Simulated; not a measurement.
Computed properties of ZrO$_{2}$

ZrO2:
```yaml
crystal:
  lattice:
    - [3.55758, 0.00000, 0.00000]
    - [0.00000, 3.55758, 0.00000]
    - [0.00000, 0.00000, 5.11078]
  atoms:
    - { symbol: Zr, position: [0.00000, 0.00000, 0.00000] }
    - { symbol: Zr, position: [0.50000, 0.50000, 0.50000] }
    - { symbol: O, position: [0.00000, 0.50000, 0.20709] }
    - { symbol: O, position: [0.00000, 0.50000, 0.70709] }
    - { symbol: O, position: [0.50000, 0.00000, 0.29291] }
    - { symbol: O, position: [0.50000, 0.00000, 0.79291] }
```

Space group P4_2/nmc (No. 137); conventional cell a = 3.558 Å, b = 3.558 Å, c = 5.111 Å, α = 90.00°, β = 90.00°, γ = 90.00°.

Method: plane-wave PAW LDA. Geometry: relaxed at this level of theory. Other levels are named where they apply.

**Cell and energy**

Volume per atom: 10.78 Å³
Density: 6.33 g/cm³
Formation energy from the elements (no fitted shifts): -348 kJ/mol of atoms

**Electronic structure**

- Band gap = 3.98 eV (indirect)
- Valence-band maximum = at A
- Conduction-band minimum = at Γ
- Smallest direct gap on the standard path = 4.10 eV
- Electron effective mass = 0.55, 0.55, 2.0 mₑ (principal values)

**Mechanics**

- Bulk modulus (Birch–Murnaghan fit) = 203 GPa
- Pressure derivative B′ = 5.6
- Elastic constants (relaxed ions, GPa) = C11 = 400, C12 = 237, C13 = 75.3, C33 = 353, C44 = 47.0, C66 = 183
- Mechanical stability = stable (all eigenvalues of C positive)
- Hill bulk and shear moduli = 210 and 90.9 GPa
- Young's modulus = 238 GPa
- Poisson's ratio = 0.31
- Debye temperature from the elastic constants = 571 K

**Dielectric response**

- Electronic dielectric constant ε∞ (DFPT) = 5.77 (xx = yy), 5.25 (zz)
- Static dielectric constant ε0 (ions relaxed, cell fixed) = 50.6 (xx = yy), 20.2 (zz)
- Born charges (a third of the trace) = Zr +5.52, O -2.76 e

**Phonons**

* **Highest zone-centre frequency (without LO–TO term)**: 661 cm⁻¹
* **Zone-centre stability**: no imaginary mode at Γ
* **Dynamical stability on the path**: stable (no imaginary branch)
* **Zero-point energy**: 69.7 meV/atom
* **Vibrational entropy at 300 K**: 17.8 J/(K·mol of atoms)

Measured values beside these (the calculation is for a static lattice, so differences also hold thermal and zero-point effects unless the basis says static lattice):

```tsv
quantity	measured	LDA	basis and source
ε∞	4.90	5.60	temperature not stated; as given in Matteo Gerosa, Carlo Enrico Bottani, Lucia Caramella et al., Physical Review B (2015), arXiv:1508.02174
```

This is a known high-temperature phase of the composition, computed here at zero pressure and temperature. The LDA relaxation kept the symmetry of its start. No spin polarisation was allowed. The references are the lowest solids computed at this level, not always the standard phases (solids in place of the gases). Spin–orbit coupling is left out wherever it is not named.

Potentials: the later of the program's two PAW sets.
